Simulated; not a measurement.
# LiSi (quartet): one geometry, many settings

What do other methods and options give for LiSi (quartet) at this geometry, and how long do they take?

Computed with an electronic-structure code, Gaussian basis. Level: the settings change from run to run.

28 further runs of the same task are left out: 14 for a known fault of the program, 5 that didn't finish, 9 set aside as unsound or not needed. Runs told in other sessions of the task aren't counted.

## 1. What is computed

The geometry is a PBE0/def2-TZVP stationary point (not a proven minimum) of the parent state, kept for this charge and spin.

2 atoms, charge 0, spin multiplicity 4.

Atoms are counted from 1 here; the program's logs count them from 0.

Bond lengths: Si1–Li2 2.442 Å.

## 2. HF (UHF)/def2-mTZVP

The input, in.yaml:

```yaml
crystal:
  periodic: [false, false, false]
  atoms:
    - {symbol: Si, position_ang: [0.000000, 0.000000, 0.000000]}
    - {symbol: Li, position_ang: [0.000000, 0.000000, 2.441500]}
basis:
  gaussian: {orbitals: def2-mTZVP}
magnetization: {spin_polarized: true, initial_magnetization: 3}
hamiltonian: {xc: hf}
output: {orbitals: {seedname: orbitals}}
```

Started as:

```
$ dft run in.yaml --threads 1 --pin off --events-out ev --progress --plain --max-ram 2393MiB
```

Log:

```text
Functional definition: HF
  name "HF"
  cite "Fock, Z. Phys. 61, 126 (1930) doi:10.1007/BF01340294"
  parent pbe
  exchange = exact_x
  correlation = 0
282 factors; integrals over basis functions are off by at most 1.7e-4 eV
mean field evaluation 1: about -8063.0503 eV, gradient 5.0e0 eV
mean field evaluation 2: about -8063.0719 eV, gradient 5.1e0 eV
mean field evaluation 4: about -8063.4133 eV, gradient 7.3e-1 eV
mean field evaluation 8: about -8063.4315 eV, gradient 7.5e-3 eV
mean field -8063.43154217 eV, -296.3256435847 hartree, gradient 3.2e-5 eV, S^2 3.752758; 0 other end points of the search recorded, 0 dependent functions left out
reference -8063.43154217 eV, -296.3256435847 hartree; 10, 7 occupied and 20, 23 virtual orbitals, 282 factors
Total energy: -8063.43154217 eV, -296.3256435847 hartree
```

Wall time 0.18 s (1 thread of AMD EPYC 7B13, shared host).

From the report: ⟨S²⟩ of the determinant 3.753 (pure quartet: 3.75).

## 3. CASSCF(3,7)/def2-mTZVP

The input, in.yaml:

```yaml
crystal:
  periodic: [false, false, false]
  atoms:
    - {symbol: Si, position_ang: [0.000000, 0.000000, 0.000000]}
    - {symbol: Li, position_ang: [0.000000, 0.000000, 2.441500]}
basis:
  gaussian: {orbitals: def2-mTZVP}
magnetization: {spin_polarized: false, initial_magnetization: 3}
correlation: {active_space: {window: {electrons: 3, orbitals: 7}}}
accuracy: high
scf: {lower_state_search: full}
```

Launched as before.

Log:

```text
Functional definition: HF
  name "HF"
  cite "Fock, Z. Phys. 61, 126 (1930) doi:10.1007/BF01340294"
  parent pbe
  exchange = exact_x
  correlation = 0
458 factors; integrals over basis functions are off by at most 3.7e-9 eV
mean field evaluation 1: about -8063.1026 eV, gradient 4.1e0 eV
mean field evaluation 2: about -8063.1263 eV, gradient 4.2e0 eV
mean field evaluation 4: about -8063.4043 eV, gradient 5.4e-1 eV
mean field evaluation 8: about -8063.4108 eV, gradient 2.4e-1 eV
mean field evaluation 16: about -8063.4138 eV, gradient 1.6e-8 eV
mean field evaluation 32: about -8061.5224 eV, gradient 3.8e-2 eV
mean field evaluation 64: about -8063.3574 eV, gradient 1.3e0 eV
mean field evaluation 96: about -8062.5925 eV, gradient 9.9e0 eV
mean field -8063.41384674 eV, -296.3249932896 hartree, gradient 1.6e-8 eV, S^2 3.750000; 5 other end points of the search recorded, 0 dependent functions left out
reference -8063.41384674 eV, -296.3249932896 hartree; 10, 7 occupied and 20, 23 virtual orbitals, 458 factors
state -8063.59721338 eV, -296.3317318894 hartree
Total energy: -8063.59721338 eV, -296.3317318894 hartree
```

Wall time 1.4 s (1 thread of AMD EPYC 7B13, shared host).

From the report: 35 determinants; active occupations 1.00, 1.00, 0.99, 0.01, 0.00, 0.00, 0.00.

## 4. CCSD(T) on UHF/aug-cc-pVDZ

The input, in.yaml:

```yaml
crystal:
  periodic: [false, false, false]
  atoms:
    - {symbol: Si, position_ang: [0.000000, 0.000000, 0.000000]}
    - {symbol: Li, position_ang: [0.000000, 0.000000, 2.441500]}
basis:
  gaussian: {orbitals: aug-cc-pVDZ}
magnetization: {spin_polarized: true, initial_magnetization: 3}
correlation: {method: ccsd_t, electrons: outside_noble_gas}
accuracy: high
```

Launched as before.

Log, shortened:

```text
Functional definition: HF
  name "HF"
  cite "Fock, Z. Phys. 61, 126 (1930) doi:10.1007/BF01340294"
  parent pbe
[...]
860 factors; integrals over basis functions are off by at most 3.3e-9 eV
[...]
mean field -8063.53221054 eV, -296.3293430791 hartree, gradient 2.2e-8 eV, S^2 3.751994; 3 other end points of the search recorded, 0 dependent functions left out
determinant -8063.53221054 eV, -296.3293430791 hartree, with singles and doubles -8065.72943541 eV, -296.4100896035 hartree
determinant -8061.70287352 eV, -296.2621161833 hartree, with singles and doubles -8063.58639614 eV, -296.3313343631 hartree
determinant -8060.84525041 eV, -296.2305991152 hartree, with singles and doubles -8062.85983438 eV, -296.3046337107 hartree
determinant -8060.35156650 eV, -296.2124565663 hartree, with singles and doubles -8062.24236153 eV, -296.2819420022 hartree
6 core orbitals not correlated: weight in the atoms' cores, before any rotation towards them, 1.000 or more for the frozen orbitals, at most 0.000 for the correlated occupied ones
reference -8063.53221054 eV, -296.3293430791 hartree; 4, 1 occupied and 40, 43 virtual orbitals, 860 factors
second order -1.71535211 eV of doubles, -0.00000000 eV of singles
cycle   1  -2.19115054 eV  change   -4.8e-2 eV  update   1.1e-2
[...]
cycle  22  -2.19332508 eV  change  -2.2e-10 eV  update  3.7e-10
perturbative correction -0.07052937 eV, -0.0025919064 hartree
Total energy: -8065.79606499 eV, -296.4125381954 hartree
```

Wall time 2.6 s (1 thread of AMD EPYC 7B13, shared host).

From the report: ⟨S²⟩ of the determinant 3.752 (pure quartet: 3.75); correlation -2.2639 eV; T1 0.013; largest double amplitude 0.03.

## 5. CCSDT on UHF/def2-SVPD

The input, in.yaml:

```yaml
crystal:
  periodic: [false, false, false]
  atoms:
    - {symbol: Si, position_ang: [0.000000, 0.000000, 0.000000]}
    - {symbol: Li, position_ang: [0.000000, 0.000000, 2.441500]}
basis:
  gaussian: {orbitals: def2-SVPD}
magnetization: {spin_polarized: true, initial_magnetization: 3}
correlation: {method: ccsdt, electrons: outside_noble_gas}
```

Same command.

Log, shortened:

```text
Functional definition: HF
  name "HF"
  cite "Fock, Z. Phys. 61, 126 (1930) doi:10.1007/BF01340294"
  parent pbe
[...]
598 factors; integrals over basis functions are off by at most 1.9e-7 eV
[...]
mean field -8060.75484067 eV, -296.2272766187 hartree, gradient 2.3e-6 eV, S^2 3.751932; 2 other end points of the search recorded, 0 dependent functions left out
determinant -8060.75484067 eV, -296.2272766187 hartree, with singles and doubles -8062.90404499 eV, -296.3062584208 hartree
determinant -8058.91193111 eV, -296.1595509416 hartree, with singles and doubles -8060.78551188 eV, -296.2284037648 hartree
determinant -8058.10472937 eV, -296.1298868247 hartree, with singles and doubles -8060.09679225 eV, -296.2030937852 hartree
6 core orbitals not correlated: weight in the atoms' cores, before any rotation towards them, 1.000 or more for the frozen orbitals, at most 0.000 for the correlated occupied ones
reference -8060.75484067 eV, -296.2272766187 hartree; 4, 1 occupied and 26, 29 virtual orbitals, 598 factors
second order -1.67387056 eV of doubles, -0.00000000 eV of singles
cycle   1  -2.02621703 eV  change   -3.5e-1 eV  update   5.9e-2
[...]
cycle  16  -2.23424332 eV  change    2.3e-7 eV  update   1.6e-7
Total energy: -8062.98908399 eV, -296.3093835465 hartree
```

Run time: 1.9 s. Hardware: 1 thread of AMD EPYC 7B13, shared host.

From the report: ⟨S²⟩ of the determinant 3.752 (pure quartet: 3.75); correlation -2.2342 eV; T1 0.018; largest double amplitude 0.04.

## 6. CCSD(T) on ROHF/STO-3G

The input, in.yaml:

```yaml
crystal:
  periodic: [false, false, false]
  atoms:
    - {symbol: Si, position_ang: [0.000000, 0.000000, 0.000000]}
    - {symbol: Li, position_ang: [0.000000, 0.000000, 2.441500]}
basis:
  gaussian: {orbitals: STO-3G}
magnetization: {spin_polarized: false, initial_magnetization: 3}
correlation: {method: ccsd_t, electrons: outside_noble_gas}
output: {forces: true}
```

Launched as before.

Log, shortened:

```text
Functional definition: HF
  name "HF"
  cite "Fock, Z. Phys. 61, 126 (1930) doi:10.1007/BF01340294"
  parent pbe
[...]
151 factors; integrals over basis functions are off by at most 3.6e-4 eV
[...]
mean field -7968.78595266 eV, -292.8474823233 hartree, gradient 1.9e-6 eV, S^2 3.750000; 12 other end points of the search recorded, 0 dependent functions left out
[...]
determinant -7968.78595266 eV, -292.8474823233 hartree, with singles and doubles -7969.86250465 eV, -292.8870448792 hartree
determinant -7968.42158450 eV, -292.8340920402 hartree, with singles and doubles -7968.98320642 eV, -292.8547312653 hartree
determinant -7966.57811850 eV, -292.7663459142 hartree, with singles and doubles -7967.12951705 eV, -292.7866094372 hartree
determinant -7966.35909630 eV, -292.7582969969 hartree, with singles and doubles -7967.47626554 eV, -292.7993522093 hartree
6 core orbitals not correlated: weight in the atoms' cores, before any rotation towards them, 1.000 or more for the frozen orbitals, at most 0.000 for the correlated occupied ones
reference -7968.78595266 eV, -292.8474823233 hartree; 4, 1 occupied and 4, 7 virtual orbitals, 151 factors
second order -0.73441480 eV of doubles, -0.01517464 eV of singles
cycle   1  -1.07634167 eV  change    2.1e-4 eV  update   6.8e-4
[...]
cycle  10  -1.07617990 eV  change   -1.3e-7 eV  update   1.2e-7
perturbative correction -0.05234781 eV, -0.0019237465 hartree
[...]
Total energy: -7969.91448038 eV, -292.8889549518 hartree
Atom 0 at     0.000000     0.000000     0.000000 Å, force    -0.000000    -0.000000     2.024116 eV/Å
Atom 1 at     0.000000     0.000000     2.441500 Å, force    -0.000000     0.000000    -2.024116 eV/Å
Dipole moment:     0.000000     0.000000    -0.254840 e Å
```

Wall time 0.64 s (1 thread of AMD EPYC 7B13, shared host).

From the report: correlation -1.1285 eV; T1 0.045; largest double amplitude 0.13.

## 7. BCCD on UHF/6-31++G**

The input, in.yaml:

```yaml
crystal:
  periodic: [false, false, false]
  atoms:
    - {symbol: Si, position_ang: [0.000000, 0.000000, 0.000000]}
    - {symbol: Li, position_ang: [0.000000, 0.000000, 2.441500]}
basis:
  gaussian: {orbitals: "6-31++G**"}
magnetization: {spin_polarized: true, initial_magnetization: 3}
correlation: {method: bccd, electrons: all}
accuracy: high
```

Same command.

Log, shortened:

```text
Functional definition: HF
  name "HF"
  cite "Fock, Z. Phys. 61, 126 (1930) doi:10.1007/BF01340294"
  parent pbe
[...]
679 factors; integrals over basis functions are off by at most 3.4e-9 eV
[...]
mean field -8062.99684933 eV, -296.3096689172 hartree, gradient 3.3e-8 eV, S^2 3.752276; 2 other end points of the search recorded, 0 dependent functions left out
determinant -8062.99684933 eV, -296.3096689172 hartree, with singles and doubles -8065.22116649 eV, -296.3914110651 hartree
determinant -8061.15015487 eV, -296.2418041475 hartree, with singles and doubles -8063.21519383 eV, -296.3176929297 hartree
determinant -8059.71649038 eV, -296.1891179495 hartree, with singles and doubles -8061.77032474 eV, -296.2645949701 hartree
reference -8062.99684933 eV, -296.3096689172 hartree; 10, 7 occupied and 32, 35 virtual orbitals, 679 factors
second order -1.81023794 eV of doubles, -0.00000000 eV of singles
cycle   1  -2.22158320 eV  change   -9.6e-2 eV  update   1.7e-2
[...]
cycle  19  -2.22537285 eV  change  -2.5e-10 eV  update   2.0e-9
Total energy: -8065.22222218 eV, -296.3914498610 hartree
```

Run time: 3 s. Hardware: 1 thread of AMD EPYC 7B13, shared host.

From the report: ⟨S²⟩ of the determinant 3.752 (pure quartet: 3.75); correlation -2.2254 eV; largest double amplitude 0.03.

## 8. All runs side by side

Where basis and cores are those of an earlier FCI/aug-cc-pVDZ run (-8065.8208 eV), and the records show the same count of frozen orbitals and kind of state, the miss against it is given; a blank cell means that this couldn't be shown.

```
                     level         correlated  functions  energy (eV)  from FCI (meV)    time
       HF (UHF)/def2-mTZVP                            30   -8063.4315                  0.18 s
    CASSCF(3,7)/def2-mTZVP                            30   -8063.5972                   1.4 s
CCSD(T) on UHF/aug-cc-pVDZ  outside noble gas         50   -8065.7961            24.7   2.6 s
    CCSDT on UHF/def2-SVPD  outside noble gas         36   -8062.9891                   1.9 s
    CCSD(T) on ROHF/STO-3G  outside noble gas         14   -7969.9145                  0.64 s
     BCCD on UHF/6-31++G**                all         42   -8065.2222                     3 s
```

## 9. What came out

| quantity | value |
| --- | --- |
| runs | 6 |
| quickest | HF (UHF)/def2-mTZVP, 0.18 s |
| slowest | BCCD on UHF/6-31++G**, 3 s |

What this shows: Total energies in different bases, with other cores or another treatment of relativity can't be set against each other. BCCD on UHF/6-31++G** took 17 times as long as HF (UHF)/def2-mTZVP; the jobs differ in more than the method.
